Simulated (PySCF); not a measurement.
**NH₃: electronic excitations at several levels of theory**

Aim: compute the electronic excitations of NH₃ (`N`) at several levels, and see how far they spread and what each costs.

Programs: PySCF 2.14.0, with density-fitted response routines of our own. Each step states its level of theory. These are calculated values for one molecule in the gas phase, unless marked as measured. Atoms count from 0, in the outputs and in this text.

**The experiment to reproduce.**

From NIST CCCBDB Release 22 (SRD 101), experimental dipoles, for the gas: dipole moment 1.476 D.

NIST CCCBDB Release 22 (SRD 101), experimental polarizabilities reports, for the gas: polarisability 2.103 Å³.

Loos, Scemama, Blondel, Garniron, Caffarel, Jacquemin (2018), arXiv:1807.02045, literature column reports, for the gas: excitation to 1A 2(n->3s) 6.38 eV; excitation to 1E(n->3p) 7.9 eV; excitation to 1A 1(n->3p) 8.14 eV.

The results are compared with them further down.

## (1) Starting geometry

4 atoms, charge 0, multiplicity 1; geometry from: MMFF94s. The atoms were then displaced at random by about 0.03 Å, so the start is not that level's minimum.

Bonds of the start (Å): N0–H1 1.03, N0–H2 1.14, N0–H3 1.06.

## (2) Optimising the geometry at PBE0-D3(BJ)/def2-SVP

What the job is given:

```
{"job": {"xc": "PBE0", "basis": "def2-SVP", "d3": "d3bj", "grid": 1, "shake": 0.03, "kind": "geom"}, "charge": 0, "multiplicity": 1}
N      0.062210    -0.080820     0.308110
H     -0.595780    -0.752720    -0.113470
H     -0.413070     0.865540    -0.111060
H      1.029920    -0.122430    -0.114030
```

Launch:

```
> OMP_NUM_THREADS=1 python probes_run.py task.json out
```

The driver reads the jobs from task.json and runs them one after another.

The program printed:

```text
step   0  E = -56.42863885  max force = 0.060904
step   1  E = -56.43926712  max force = 0.018619
step   2  E = -56.44124277  max force = 0.006608
step   3  E = -56.44134699  max force = 0.001521
step   4  E = -56.44135293  max force = 0.000546
step   5  E = -56.44135386  max force = 0.000092
optimisation converged
```

Wall time 1.4 s (1 thread of Arm Neoverse V1, shared host); peak memory 0.23 GiB.

The steps of the relaxation:

```tsv
step	energy from step 0 (eV)	largest force component (eV/Å)
0	0.0000	3.1318
1	-0.2892	0.9574
2	-0.3430	0.3398
3	-0.3458	0.0782
4	-0.3460	0.0281
5	-0.3460	0.0047
```

Close pairs (by a distance rule), those that changed most:

```tsv
bond	before (Å)	after (Å)	change (Å)
N0–H2	1.139	1.020	-0.119
N0–H3	1.057	1.020	-0.037
N0–H1	1.031	1.020	-0.011
```

The end geometry stands in the next job.

```tsv
at the end point	value
point group (found at 0.08 Å tolerance)	C3v
rotational constants (GHz, main isotopes)	291.7, 291.6, 190.9
dipole moment (D)	1.79
```

## (3) TDDFT and polarisability: B3LYP/def2-SVPD

What the job is given:

```
{"job": {"kind": "uv", "xc": "B3LYP", "basis": "def2-SVPD", "ip": true}, "charge": 0, "multiplicity": 1}
N     -0.070959     0.016208     0.279620
H     -0.784367    -0.395861    -0.321617
H      0.198734     0.885366    -0.180752
H      0.739872    -0.596143     0.192299
```

Level: TDDFT B3LYP/def2-SVPD, vertical, gas phase, core orbitals frozen in the response.

The program printed:

```text
coarse grid: 2928 points
cycle   1  E = -56.4887233847  dE = -9.449e-02  |g| = 3.722e-01  |ddm| = 1.857e+00
cycle   2  E = -56.4487000973  dE =  4.002e-02  |g| = 5.643e-01  |ddm| = 1.252e+00
cycle   3  E = -56.5210161565  dE = -7.232e-02  |g| = 1.644e-02  |ddm| = 6.528e-01
cycle   4  E = -56.5210772291  dE = -6.107e-05  |g| = 2.654e-03  |ddm| = 1.518e-02
cycle   5  E = -56.5210786709  dE = -1.442e-06  |g| = 3.488e-04  |ddm| = 3.851e-03
final grid: 27112 points
cycle   6  E = -56.5243647305  dE = -6.106e-06  |g| = 3.581e-03  |ddm| = 1.173e-02
cycle   7  E = -56.5243613384  dE =  3.392e-06  |g| = 5.357e-03  |ddm| = 9.372e-03
cycle   8  E = -56.5243675217  dE = -6.183e-06  |g| = 7.040e-05  |ddm| = 5.879e-03
cycle   9  E = -56.5243675229  dE = -1.162e-09  |g| = 1.910e-05  |ddm| = 1.171e-04
cycle  10  E = -56.5243675230  dE = -9.058e-11  |g| = 1.219e-06  |ddm| = 2.546e-05
converged SCF energy = -56.5243675230

Static polarisability (au): isotropic 13.638, principal 13.469 13.470 13.976

Singlet excitations
state   eV       nm        f      main configurations
  1   6.8410    181.2   0.08103   H->L 1.00
  2   8.9668    138.3   0.02038   H->L+1 0.99
  3   8.9671    138.3   0.02037   H->L+2 0.99
  4  10.6890    116.0   0.00039   H->L+3 0.98
  5  10.6892    116.0   0.00039   H->L+4 0.98
  6  11.4391    108.4   0.02201   H->L+5 0.92
  7  11.9091    104.1   0.10074   H-1->L 0.96
  8  11.9100    104.1   0.10065   H-2->L 0.96
  9  12.4253     99.8   0.15475   H->L+6 0.71, H->L+7 0.23
 10  12.4255     99.8   0.15466   H->L+7 0.71, H->L+6 0.23

Triplet excitations (Tamm-Dancoff, eV): 6.4015 8.4836 8.4840 10.2690
Vertical ionisation energy (delta-SCF) = 11.0858 eV
```

Run time: 1.2 s. Hardware: 1 thread of Arm Neoverse V1, shared host; peak memory 0.25 GiB.

Frontier orbitals and where they lie:

```tsv
orbital	eV	atoms
HOMO−3	-23.07	N0 48 %, H3 17 %, H2 17 %
HOMO−2	-12.60	N0 56 %, H1 24 %, H2 13 %
HOMO−1	-12.60	N0 56 %, H3 22 %, H2 16 %
HOMO	-7.54	N0 75 %, H3 8 %, H2 8 %
LUMO	0.56	N0 41 %, H1 20 %, H2 20 %
LUMO+1	2.80	H1 47 %, H2 24 %, N0 18 %
LUMO+2	2.80	H3 43 %, H2 31 %, N0 18 %
```

With each of the 10 states as a Gaussian band of 0.4 eV half-width at 1/e, the curve within the window shown has maxima at 181 nm (ε 3,300), 138 nm (ε 1,600), 101 nm (ε 14,000) L/(mol cm). Beyond the last state computed it falls off for lack of states. The curve at chosen wavelengths:

```
 nm  ε (L/mol/cm)
100         14305
104         10918
108          3503
112           493
116            59
120            15
124             4
127            32
131           351
135          1229
139          1627
143           952
147           280
151            46
155             5
159            11
163            84
167           392
171          1150
174          1978
178          2978
182          3264
186          2708
190          1761
194           925
198           403
```

Ground-state properties from the same run:

```tsv
property	computed	measured
dipole moment (D)	1.62	1.48
polarisability (Å³)	2.02	2.10
HOMO–LUMO gap (eV)	8.11	–
−ε(HOMO) (eV)	7.54	–
```

Measured: gas; NIST CCCBDB Release 22 (SRD 101), experimental dipoles; gas; NIST CCCBDB Release 22 (SRD 101), experimental polarizabilities.

Measured excitation energies, for comparison:

```tsv
state	eV	kind
1A_2(n->3s)	6.38	band maximum or as reported
1E(n->3p)	7.90	band maximum or as reported
1A_1(n->3p)	8.14	band maximum or as reported
```

Sources: gas; Loos, Scemama, Blondel, Garniron, Caffarel, Jacquemin (2018), arXiv:1807.02045, literature column.

## (4) Ultraviolet spectrum: PBE0/def2-SVPD

What the job is given:

```
{"job": {"kind": "uv", "xc": "PBE0", "basis": "def2-SVPD", "ip": true}, "charge": 0, "multiplicity": 1}
N     -0.070959     0.016208     0.279620
H     -0.784367    -0.395861    -0.321617
H      0.198734     0.885366    -0.180752
H      0.739872    -0.596143     0.192299
```

Level: TDDFT PBE0/def2-SVPD, vertical, gas phase, core orbitals frozen in the response.

The program printed:

```text
coarse grid: 2928 points
cycle   1  E = -56.4246785037  dE = -1.069e-01  |g| = 3.405e-01  |ddm| = 1.781e+00
cycle   2  E = -56.4033147471  dE =  2.136e-02  |g| = 4.647e-01  |ddm| = 1.072e+00
cycle   3  E = -56.4516767455  dE = -4.836e-02  |g| = 1.602e-02  |ddm| = 5.240e-01
cycle   4  E = -56.4517322686  dE = -5.552e-05  |g| = 2.117e-03  |ddm| = 1.322e-02
cycle   5  E = -56.4517331970  dE = -9.284e-07  |g| = 2.916e-04  |ddm| = 4.320e-03
final grid: 27112 points
cycle   6  E = -56.4533193236  dE = -4.156e-06  |g| = 5.282e-03  |ddm| = 1.164e-02
cycle   7  E = -56.4533141738  dE =  5.150e-06  |g| = 7.230e-03  |ddm| = 1.319e-02
cycle   8  E = -56.4533254174  dE = -1.124e-05  |g| = 8.691e-05  |ddm| = 7.557e-03
cycle   9  E = -56.4533254193  dE = -1.876e-09  |g| = 2.146e-05  |ddm| = 1.536e-04
cycle  10  E = -56.4533254194  dE = -1.297e-10  |g| = 1.179e-06  |ddm| = 2.427e-05
converged SCF energy = -56.4533254194

Static polarisability (au): isotropic 13.402, principal 13.259 13.261 13.685

Singlet excitations
state   eV       nm        f      main configurations
  1   7.1072    174.4   0.08478   H->L 1.00
  2   9.2541    134.0   0.02168   H->L+1 0.99
  3   9.2544    134.0   0.02167   H->L+2 0.99
  4  10.9553    113.2   0.00037   H->L+3 0.98
  5  10.9556    113.2   0.00037   H->L+4 0.98
  6  11.6772    106.2   0.02045   H->L+5 0.93
  7  12.1860    101.7   0.11847   H-1->L 0.97
  8  12.1869    101.7   0.11840   H-2->L 0.97
  9  12.6801     97.8   0.14947   H->L+6 0.87, H->L+7 0.08
 10  12.6804     97.8   0.14934   H->L+7 0.87, H->L+6 0.08

Triplet excitations (Tamm-Dancoff, eV): 6.6157 8.7008 8.7012 10.4565
Vertical ionisation energy (delta-SCF) = 10.9216 eV
```

It took 1 s on 1 thread of Arm Neoverse V1, shared host; peak memory 0.25 GiB.

In short: HOMO -7.78 eV, LUMO 0.98 eV; lowest singlet 7.11 eV.

## (5) TDDFT and polarisability: BHandHLYP/def2-SVPD

What the job is given:

```
{"job": {"kind": "uv", "xc": "BHandHLYP", "basis": "def2-SVPD", "ip": true}, "charge": 0, "multiplicity": 1}
N     -0.070959     0.016208     0.279620
H     -0.784367    -0.395861    -0.321617
H      0.198734     0.885366    -0.180752
H      0.739872    -0.596143     0.192299
```

Method: TDDFT BHandHLYP/def2-SVPD, vertical, gas phase, core orbitals frozen in the response.

The program printed:

```text
coarse grid: 2928 points
cycle   1  E = -56.4615908136  dE = -1.300e-01  |g| = 2.851e-01  |ddm| = 1.794e+00
cycle   2  E = -56.4643041025  dE = -2.713e-03  |g| = 2.760e-01  |ddm| = 8.081e-01
cycle   3  E = -56.4808220066  dE = -1.652e-02  |g| = 1.906e-02  |ddm| = 3.259e-01
cycle   4  E = -56.4809024618  dE = -8.046e-05  |g| = 2.423e-03  |ddm| = 2.047e-02
cycle   5  E = -56.4809046578  dE = -2.196e-06  |g| = 2.804e-04  |ddm| = 6.784e-03
final grid: 27112 points
cycle   6  E = -56.4830642747  dE = -3.155e-06  |g| = 1.802e-03  |ddm| = 8.000e-03
cycle   7  E = -56.4830642776  dE = -2.984e-09  |g| = 1.882e-03  |ddm| = 3.751e-03
cycle   8  E = -56.4830650287  dE = -7.511e-07  |g| = 5.501e-05  |ddm| = 1.994e-03
cycle   9  E = -56.4830650311  dE = -2.341e-09  |g| = 1.263e-05  |ddm| = 1.311e-04
cycle  10  E = -56.4830650312  dE = -9.690e-11  |g| = 2.641e-06  |ddm| = 2.212e-05
converged SCF energy = -56.4830650312

Static polarisability (au): isotropic 12.972, principal 12.946 12.948 13.021

Singlet excitations
state   eV       nm        f      main configurations
  1   7.4100    167.3   0.08266   H->L 0.99
  2   9.4822    130.8   0.02077   H->L+1 0.96
  3   9.4825    130.8   0.02076   H->L+2 0.96
  4  11.2966    109.8   0.00066   H->L+3 0.97
  5  11.2969    109.8   0.00066   H->L+4 0.97
  6  11.9448    103.8   0.00801   H->L+5 0.92
  7  12.4534     99.6   0.12576   H-1->L 0.96
  8  12.4544     99.6   0.12571   H-2->L 0.96
  9  13.0661     94.9   0.15170   H->L+6 0.92
 10  13.0663     94.9   0.15157   H->L+7 0.92

Triplet excitations (Tamm-Dancoff, eV): 6.9199 8.9415 8.9419 10.6288
Vertical ionisation energy (delta-SCF) = 10.7824 eV
```

It took 1.1 s on 1 thread of Arm Neoverse V1, shared host; peak memory 0.25 GiB.

In short: HOMO -9.33 eV, LUMO 1.48 eV; lowest singlet 7.41 eV.

## (6) TDDFT and polarisability: CAM-B3LYP/def2-SVPD

What the job is given:

```
{"job": {"kind": "uv", "xc": "CAM-B3LYP", "basis": "def2-SVPD", "ip": true}, "charge": 0, "multiplicity": 1}
N     -0.070959     0.016208     0.279620
H     -0.784367    -0.395861    -0.321617
H      0.198734     0.885366    -0.180752
H      0.739872    -0.596143     0.192299
```

Level: TDDFT CAM-B3LYP/def2-SVPD, vertical, gas phase, core orbitals frozen in the response.

The program printed:

```text
coarse grid: 2928 points
cycle   1  E = -56.4648944613  dE = -1.247e-01  |g| = 3.189e-01  |ddm| = 1.843e+00
cycle   2  E = -56.4636357120  dE =  1.259e-03  |g| = 3.475e-01  |ddm| = 1.000e+00
cycle   3  E = -56.4892349577  dE = -2.560e-02  |g| = 1.934e-02  |ddm| = 3.928e-01
cycle   4  E = -56.4893125194  dE = -7.756e-05  |g| = 3.101e-03  |ddm| = 2.467e-02
cycle   5  E = -56.4893156618  dE = -3.142e-06  |g| = 4.108e-04  |ddm| = 1.211e-02
final grid: 27112 points
cycle   6  E = -56.4932337201  dE = -5.182e-06  |g| = 2.489e-03  |ddm| = 7.522e-03
cycle   7  E = -56.4932334080  dE =  3.120e-07  |g| = 2.834e-03  |ddm| = 5.213e-03
cycle   8  E = -56.4932350737  dE = -1.666e-06  |g| = 5.049e-05  |ddm| = 2.985e-03
cycle   9  E = -56.4932350754  dE = -1.676e-09  |g| = 1.455e-05  |ddm| = 1.123e-04
cycle  10  E = -56.4932350755  dE = -1.035e-10  |g| = 2.673e-06  |ddm| = 3.511e-05
converged SCF energy = -56.4932350755

Static polarisability (au): isotropic 13.435, principal 13.315 13.316 13.676

Singlet excitations
state   eV       nm        f      main configurations
  1   7.0317    176.3   0.08079   H->L 0.99
  2   9.2016    134.7   0.01820   H->L+1 0.98
  3   9.2020    134.7   0.01819   H->L+2 0.98
  4  10.8299    114.5   0.00070   H->L+3 0.98
  5  10.8302    114.5   0.00070   H->L+4 0.98
  6  11.6467    106.5   0.01702   H->L+5 0.93
  7  12.0473    102.9   0.10400   H-1->L 0.95
  8  12.0483    102.9   0.10391   H-2->L 0.95
  9  12.6095     98.3   0.16102   H->L+6 0.86
 10  12.6096     98.3   0.16088   H->L+7 0.86

Triplet excitations (Tamm-Dancoff, eV): 6.5780 8.7105 8.7109 10.4285
Vertical ionisation energy (delta-SCF) = 11.0766 eV
```

Run time: 1.3 s. Hardware: 1 thread of Arm Neoverse V1, shared host; peak memory 0.25 GiB.

This run: HOMO -9.32 eV, LUMO 1.64 eV; lowest singlet 7.03 eV.

## (7) Ultraviolet spectrum: wB97X-D/def2-SVPD

What the job is given:

```
{"job": {"kind": "uv", "xc": "wB97X-D", "basis": "def2-SVPD", "ip": true}, "charge": 0, "multiplicity": 1}
N     -0.070959     0.016208     0.279620
H     -0.784367    -0.395861    -0.321617
H      0.198734     0.885366    -0.180752
H      0.739872    -0.596143     0.192299
```

Method: TDDFT wB97X-D/def2-SVPD, vertical, gas phase, core orbitals frozen in the response.

The program printed:

```text
coarse grid: 2928 points
cycle   1  E = -56.4760124774  dE = -1.379e-01  |g| = 3.120e-01  |ddm| = 1.782e+00
cycle   2  E = -56.4822802482  dE = -6.268e-03  |g| = 2.938e-01  |ddm| = 8.342e-01
cycle   3  E = -56.5001106140  dE = -1.783e-02  |g| = 1.870e-02  |ddm| = 2.741e-01
cycle   4  E = -56.5001998634  dE = -8.925e-05  |g| = 4.485e-03  |ddm| = 4.120e-02
cycle   5  E = -56.5002091939  dE = -9.331e-06  |g| = 5.790e-04  |ddm| = 2.615e-02
final grid: 27112 points
cycle   6  E = -56.5037937651  dE = -1.355e-05  |g| = 4.087e-03  |ddm| = 4.361e-02
cycle   7  E = -56.5037942205  dE = -4.554e-07  |g| = 4.096e-03  |ddm| = 7.353e-03
cycle   8  E = -56.5037976551  dE = -3.435e-06  |g| = 1.634e-04  |ddm| = 5.252e-03
cycle   9  E = -56.5037976848  dE = -2.973e-08  |g| = 4.730e-05  |ddm| = 2.674e-03
cycle  10  E = -56.5037976878  dE = -2.965e-09  |g| = 1.330e-05  |ddm| = 8.281e-04
cycle  11  E = -56.5037976880  dE = -2.050e-10  |g| = 1.295e-06  |ddm| = 1.896e-04
converged SCF energy = -56.5037976880

Static polarisability (au): isotropic 13.454, principal 13.286 13.287 13.789

Singlet excitations
state   eV       nm        f      main configurations
  1   7.2697    170.5   0.09278   H->L 0.99
  2   9.5215    130.2   0.02236   H->L+1 0.94
  3   9.5218    130.2   0.02234   H->L+2 0.94
  4  11.1500    111.2   0.00073   H->L+3 0.89, H->L+4 0.09
  5  11.1503    111.2   0.00073   H->L+4 0.89, H->L+3 0.09
  6  11.7894    105.2   0.01331   H->L+5 0.93
  7  12.3537    100.4   0.14406   H-1->L 0.98
  8  12.3545    100.4   0.14394   H-2->L 0.98
  9  12.7393     97.3   0.21504   H->L+8 0.95
 10  12.7942     96.9   0.14377   H->L+6 0.90

Triplet excitations (Tamm-Dancoff, eV): 6.9760 9.0883 9.0888 10.9154
Vertical ionisation energy (delta-SCF) = 11.0058 eV
```

Run time: 1.2 s. Hardware: 1 thread of Arm Neoverse V1, shared host; peak memory 0.25 GiB.

Key values: HOMO -9.79 eV, LUMO 2.75 eV; lowest singlet 7.27 eV.

## (8) Ultraviolet spectrum: LC-wPBE/def2-SVPD

What the job is given:

```
{"job": {"kind": "uv", "xc": "LC-wPBE", "basis": "def2-SVPD", "ip": true}, "charge": 0, "multiplicity": 1}
N     -0.070959     0.016208     0.279620
H     -0.784367    -0.395861    -0.321617
H      0.198734     0.885366    -0.180752
H      0.739872    -0.596143     0.192299
```

Level: TDDFT LC-wPBE/def2-SVPD, vertical, gas phase, core orbitals frozen in the response.

The program printed:

```text
coarse grid: 2928 points
cycle   1  E = -56.4662005372  dE = -1.505e-01  |g| = 2.992e-01  |ddm| = 1.782e+00
cycle   2  E = -56.4768533967  dE = -1.065e-02  |g| = 2.364e-01  |ddm| = 7.660e-01
cycle   3  E = -56.4880269255  dE = -1.117e-02  |g| = 2.263e-02  |ddm| = 2.226e-01
cycle   4  E = -56.4881568173  dE = -1.299e-04  |g| = 4.714e-03  |ddm| = 4.667e-02
cycle   5  E = -56.4881696501  dE = -1.283e-05  |g| = 7.316e-04  |ddm| = 2.817e-02
cycle   6  E = -56.4881701704  dE = -5.203e-07  |g| = 1.290e-04  |ddm| = 8.308e-03
final grid: 27112 points
cycle   7  E = -56.4914618547  dE = -5.239e-06  |g| = 3.994e-03  |ddm| = 9.226e-03
cycle   8  E = -56.4914635644  dE = -1.710e-06  |g| = 3.668e-03  |ddm| = 7.876e-03
cycle   9  E = -56.4914652802  dE = -1.716e-06  |g| = 1.052e-04  |ddm| = 3.218e-03
cycle  10  E = -56.4914652872  dE = -7.002e-09  |g| = 2.352e-05  |ddm| = 4.035e-04
cycle  11  E = -56.4914652877  dE = -4.831e-10  |g| = 5.749e-06  |ddm| = 9.827e-05
converged SCF energy = -56.4914652877

Static polarisability (au): isotropic 13.064, principal 12.983 12.985 13.223

Singlet excitations
state   eV       nm        f      main configurations
  1   7.5238    164.8   0.08635   H->L 0.98
  2   9.7593    127.0   0.01912   H->L+1 0.94
  3   9.7596    127.0   0.01910   H->L+2 0.94
  4  11.2433    110.3   0.00113   H->L+3 0.94
  5  11.2436    110.3   0.00113   H->L+4 0.94
  6  12.0891    102.6   0.01391   H->L+5 0.92
  7  12.5329     98.9   0.12601   H-1->L 0.95
  8  12.5338     98.9   0.12593   H-2->L 0.95
  9  12.9697     95.6   0.22116   H->L+8 0.94
 10  12.9830     95.5   0.16092   H->L+6 0.93

Triplet excitations (Tamm-Dancoff, eV): 7.0144 9.1763 9.1767 10.8300
Vertical ionisation energy (delta-SCF) = 11.0275 eV
```

Wall time 1.7 s (1 thread of Arm Neoverse V1, shared host); peak memory 0.25 GiB.

Key values: HOMO -10.75 eV, LUMO 2.93 eV; lowest singlet 7.52 eV.

## (9) TDDFT and polarisability: PBE0/6-31G*

What the job is given:

```
{"job": {"kind": "uv", "xc": "PBE0", "basis": "6-31G*"}, "charge": 0, "multiplicity": 1}
N     -0.070959     0.016208     0.279620
H     -0.784367    -0.395861    -0.321617
H      0.198734     0.885366    -0.180752
H      0.739872    -0.596143     0.192299
```

With the program's defaults for keys left out, this is: TDDFT PBE0/6-31G*, vertical, gas phase, core orbitals frozen in the response.

The program printed:

```text
coarse grid: 2928 points
cycle   1  E = -56.4562819095  dE = -8.988e-02  |g| = 3.744e-01  |ddm| = 1.439e+00
cycle   2  E = -56.4440294441  dE =  1.225e-02  |g| = 4.440e-01  |ddm| = 5.828e-01
cycle   3  E = -56.4871350072  dE = -4.311e-02  |g| = 2.007e-02  |ddm| = 3.248e-01
cycle   4  E = -56.4872198809  dE = -8.487e-05  |g| = 1.062e-03  |ddm| = 1.566e-02
cycle   5  E = -56.4872201287  dE = -2.478e-07  |g| = 1.873e-04  |ddm| = 1.200e-03
final grid: 27112 points
cycle   6  E = -56.4761600614  dE = -3.974e-06  |g| = 5.525e-03  |ddm| = 7.513e-03
cycle   7  E = -56.4761563563  dE =  3.705e-06  |g| = 7.011e-03  |ddm| = 9.032e-03
cycle   8  E = -56.4761668379  dE = -1.048e-05  |g| = 8.309e-05  |ddm| = 4.735e-03
cycle   9  E = -56.4761668398  dE = -1.892e-09  |g| = 1.816e-05  |ddm| = 1.066e-04
cycle  10  E = -56.4761668399  dE = -1.117e-10  |g| = 1.189e-06  |ddm| = 3.942e-05
converged SCF energy = -56.4761668399

Static polarisability (au): isotropic 8.218, principal 5.791 9.431 9.433

Singlet excitations
state   eV       nm        f      main configurations
  1   7.9298    156.4   0.04108   H->L 1.00
  2  10.2112    121.4   0.04333   H->L+1 0.99
  3  10.2114    121.4   0.04331   H->L+2 0.99
  4  13.4439     92.2   0.23822   H-1->L 0.99
  5  13.4451     92.2   0.23841   H-2->L 0.99
  6  15.2543     81.3   0.00000   H-1->L+1 0.50, H-2->L+2 0.50
  7  15.8865     78.0   0.34409   H-1->L+2 0.47, H-2->L+1 0.47
  8  15.8867     78.0   0.34407   H-2->L+2 0.47, H-1->L+1 0.47
  9  17.3458     71.5   0.23918   H-2->L+1 0.46, H-1->L+2 0.46
 10  23.7705     52.2   0.10080   H->L+3 0.98

Triplet excitations (Tamm-Dancoff, eV): 7.2610 9.2291 9.2295 12.2031
```

Run time: 0.4 s. Hardware: 1 thread of Arm Neoverse V1, shared host; peak memory 0.25 GiB.

This run: HOMO -7.23 eV, LUMO 2.62 eV; lowest singlet 7.93 eV.

## (10) Ultraviolet spectrum: PBE0/def2-SVP

What the job is given:

```
{"job": {"kind": "uv", "xc": "PBE0", "basis": "def2-SVP"}, "charge": 0, "multiplicity": 1}
N     -0.070959     0.016208     0.279620
H     -0.784367    -0.395861    -0.321617
H      0.198734     0.885366    -0.180752
H      0.739872    -0.596143     0.192299
```

With the program's defaults for keys left out, this is: TDDFT PBE0/def2-SVP, vertical, gas phase, core orbitals frozen in the response.

The program printed:

```text
coarse grid: 2928 points
cycle   1  E = -56.4099402263  dE = -9.469e-02  |g| = 3.624e-01  |ddm| = 1.600e+00
cycle   2  E = -56.3973438316  dE =  1.260e-02  |g| = 4.376e-01  |ddm| = 5.928e-01
cycle   3  E = -56.4390336414  dE = -4.169e-02  |g| = 1.814e-02  |ddm| = 3.367e-01
cycle   4  E = -56.4391016524  dE = -6.801e-05  |g| = 1.783e-03  |ddm| = 1.471e-02
cycle   5  E = -56.4391022817  dE = -6.293e-07  |g| = 2.199e-04  |ddm| = 1.525e-03
final grid: 27112 points
cycle   6  E = -56.4407572282  dE = -3.975e-06  |g| = 5.358e-03  |ddm| = 8.335e-03
cycle   7  E = -56.4407536954  dE =  3.533e-06  |g| = 6.773e-03  |ddm| = 8.871e-03
cycle   8  E = -56.4407634407  dE = -9.745e-06  |g| = 5.075e-05  |ddm| = 4.875e-03
cycle   9  E = -56.4407634414  dE = -6.999e-10  |g| = 1.221e-05  |ddm| = 5.216e-05
converged SCF energy = -56.4407634414

Static polarisability (au): isotropic 8.539, principal 6.621 9.497 9.499

Singlet excitations
state   eV       nm        f      main configurations
  1   7.2960    169.9   0.04106   H->L 1.00
  2   9.4957    130.6   0.03250   H->L+1 0.99
  3   9.4960    130.6   0.03248   H->L+2 0.99
  4  12.6484     98.0   0.20292   H-1->L 1.00
  5  12.6494     98.0   0.20305   H-2->L 1.00
  6  14.5974     84.9   0.00000   H-1->L+1 0.50, H-2->L+2 0.50
  7  14.8952     83.2   0.18082   H-1->L+2 0.48, H-2->L+1 0.48
  8  14.8956     83.2   0.18080   H-2->L+2 0.48, H-1->L+1 0.47
  9  16.4631     75.3   0.14357   H-2->L+1 0.47, H-1->L+2 0.47
 10  19.6023     63.2   0.05696   H->L+3 0.98

Triplet excitations (Tamm-Dancoff, eV): 6.7183 8.7362 8.7366 11.6767
```

Run time: 0.45 s. Hardware: 1 thread of Arm Neoverse V1, shared host; peak memory 0.25 GiB.

This run: HOMO -7.22 eV, LUMO 1.88 eV; lowest singlet 7.30 eV.

(Part 1 of 2 ends here.)
